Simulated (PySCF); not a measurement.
CH$_{4}$O, triplet, at the geometry of the source list (a higher spin typed on purpose: for a closed-shell molecule this is an excited state); B3LYP/6-31G*, IEF-PCM(dichloromethane) in PySCF.

PySCF was given this input:
```python
from pyscf import gto, scf, dft, solvent

mol = gto.Mole()
mol.atom = '''
    C    -0.362800    0.003500    0.012300
    O     0.915700   -0.432400   -0.377700
    H    -0.512000   -0.093500    1.093700
    H    -1.078000   -0.636800   -0.500100
    H    -0.543600    1.043500   -0.280000
    H     1.580800    0.115800    0.051900
'''
mol.basis = '6-31g*'
mol.charge = 0
mol.spin = 2
mol.verbose = 4
mol.build()

mf = dft.UKS(mol)
mf.xc = 'b3lyp'
mf = mf.PCM()
mf.with_solvent.method = 'IEF-PCM'
mf.with_solvent.eps = 8.93
mf.with_solvent.vdw_scale = 1.1
mf.kernel()
```

Problem. What does PySCF print? Leave out banner, timings and long lists.

Solution. 
```
PySCF version 2.14.0

[INPUT] verbose = 4
[INPUT] num. atoms = 6
[INPUT] num. electrons = 18
[INPUT] charge = 0
[INPUT] spin (= nelec alpha-beta = 2S) = 2
[INPUT] symmetry False subgroup None
[INPUT] Mole.unit = angstrom
[INPUT] Symbol           X                Y                Z      unit          X                Y                Z       unit  Magmom
[INPUT]  1 C     -0.362800000000   0.003500000000   0.012300000000 AA   -0.685592637992   0.006614041436   0.023243631332 Bohr   0.0
[INPUT]  2 O      0.915700000000  -0.432400000000  -0.377700000000 AA    1.730422212264  -0.817117576262  -0.713749557248 Bohr   0.0
[INPUT]  3 H     -0.512000000000  -0.093500000000   1.093700000000 AA   -0.967539775777  -0.176689392647   2.066793462437 Bohr   0.0
[INPUT]  4 H     -1.078000000000  -0.636800000000  -0.500100000000 AA   -2.037124762281  -1.203377596123  -0.945052034895 Bohr   0.0
[INPUT]  5 H     -0.543600000000   1.043500000000  -0.280000000000 AA   -1.027255121314   1.971929210984  -0.529123314878 Bohr   0.0
[INPUT]  6 H      1.580800000000   0.115800000000   0.051900000000 AA    2.987279057712   0.218830285225   0.098076785865 Bohr   0.0

nuclear repulsion = 40.5214086666894
number of shells = 20
number of NR pGTOs = 70
number of NR cGTOs = 36
basis = 6-31g*
ecp = {}

******** <class 'pyscf.solvent._attach_solvent.PCMUKS'> ********
method = PCMUKS
initial guess = minao
damping factor = 0
level_shift factor = 0
DIIS = <class 'pyscf.scf.diis.CDIIS'>
diis_start_cycle = 1
diis_space = 8
diis_damp = 0
SCF conv_tol = 1e-09
SCF conv_tol_grad = None
SCF max_cycles = 50
direct_scf = True
direct_scf_tol = 1e-13
number electrons alpha = 10  beta = 8
XC library pyscf.dft.libxc version 7.1.2
    S. Lehtola, C. Steigemann, M. J. T. Oliveira, and M. A. L. Marques,  SoftwareX 7, 1–5 (2018)
XC functionals = b3lyp
    P. J. Stephens, F. J. Devlin, C. F. Chabalowski, and M. J. Frisch,  J. Phys. Chem. 98, 11623 (1994)
radial grids:
    Treutler-Ahlrichs [JCP 102, 346 (1995); DOI:10.1063/1.469408] (M4) radial grids

becke partition: Becke, JCP 88, 2547 (1988); DOI:10.1063/1.454033
pruning grids: <function nwchem_prune>
grids dens level: 3
symmetrized grids: False
atomic radii adjust function: <function treutler_atomic_radii_adjust>
small_rho_cutoff = 0
******** <class 'pyscf.solvent.pcm.PCM'> (In testing) ********

WARN: PCM is an experimental feature. It is still in testing.
Features and APIs may be changed in the future.

lebedev_order = 29 (302 grids per sphere)
eps = 8.93
frozen = False
Set gradient conv threshold to 3.16228e-05
tot grids = 67432
PCM E_diel = -0.000411043727288814
Solvent Energy = -0.000411043727288814
init E= -115.724246773718

PCM E_diel = -0.0132127621372001
Solvent Energy = -0.0132127621372001
cycle= 1 E= -115.405436254379  delta_E= 0.319  |g|= 0.253  |ddm|= 3.45

PCM E_diel = -0.00491429334335531
Solvent Energy = -0.00491429334335531
cycle= 2 E= -115.373377106787  delta_E= 0.0321  |g|= 0.426  |ddm|= 0.848

PCM E_diel = -0.0105836511557411
Solvent Energy = -0.0105836511557411
cycle= 3 E= -115.445028535032  delta_E= -0.0717  |g|= 0.0416  |ddm|= 0.823

PCM E_diel = -0.0109618062257404
Solvent Energy = -0.0109618062257404
cycle= 4 E= -115.446689781987  delta_E= -0.00166  |g|= 0.0336  |ddm|= 0.255

PCM E_diel = -0.0126741281204281
Solvent Energy = -0.0126741281204281
cycle= 5 E= -115.447638040567  delta_E= -0.000948  |g|= 0.01  |ddm|= 0.23

PCM E_diel = -0.0133387711845089
Solvent Energy = -0.0133387711845089
cycle= 6 E= -115.447792405273  delta_E= -0.000154  |g|= 0.0018  |ddm|= 0.121

PCM E_diel = -0.0135667428675302
Solvent Energy = -0.0135667428675302
cycle= 7 E= -115.447804065754  delta_E= -1.17e-05  |g|= 0.000343  |ddm|= 0.0407

PCM E_diel = -0.0136062420400735
Solvent Energy = -0.0136062420400735
cycle= 8 E= -115.447804287911  delta_E= -2.22e-07  |g|= 8.51e-05  |ddm|= 0.00488

PCM E_diel = -0.0136104556571473
Solvent Energy = -0.0136104556571473
cycle= 9 E= -115.447804297079  delta_E= -9.17e-09  |g|= 1.57e-05  |ddm|= 0.00092

PCM E_diel = -0.0136115928946761
Solvent Energy = -0.0136115928946761
cycle= 10 E= -115.447804297454  delta_E= -3.75e-10  |g|= 4.92e-06  |ddm|= 0.000184

PCM E_diel = -0.0136114940910539
Solvent Energy = -0.0136114940910539
Extra cycle  E= -115.44780429747  delta_E= -1.6e-11  |g|= 5.21e-06  |ddm|= 2.88e-05
converged SCF energy = -115.44780429747  <S^2> = 2.0032584  2S+1 = 3.0021715
```
